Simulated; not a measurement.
Rock-salt CdO was calculated with r²SCAN-D4 (plane waves, PAW).

Run with plane-wave cutoff 560 eV, 12×12×12 k mesh, Fermi–Dirac smearing 0.01 eV, scalar-relativistic PAW data made under PBE.

The cell is scaled about its equilibrium volume:

```json
[
 {"V (Å³/atom)": "12.136", "P (GPa)": "10.90", "smallest gap on the k mesh (eV)": "0.249"},
 {"V (Å³/atom)": "12.394", "P (GPa)": "6.84", "smallest gap on the k mesh (eV)": "0.203"},
 {"V (Å³/atom)": "12.652", "P (GPa)": "3.23", "smallest gap on the k mesh (eV)": "0.158"},
 {"V (Å³/atom)": "12.911", "P (GPa)": "0.00", "smallest gap on the k mesh (eV)": "0.114"},
 {"V (Å³/atom)": "13.169", "P (GPa)": "-2.88", "smallest gap on the k mesh (eV)": "0.071"},
 {"V (Å³/atom)": "13.427", "P (GPa)": "-5.45", "smallest gap on the k mesh (eV)": "0.031"},
 {"V (Å³/atom)": "13.685", "P (GPa)": "-7.73", "smallest gap on the k mesh (eV)": "0.000"}
]
```

Measured, for comparison: band gap 0.84 eV (100 K, zero-point motion not removed, lower of two indirect gaps; as tabulated in Menéndez-Proupin et al. (2004), arXiv:cond-mat/0405700).

Spin–orbit coupling is not included.
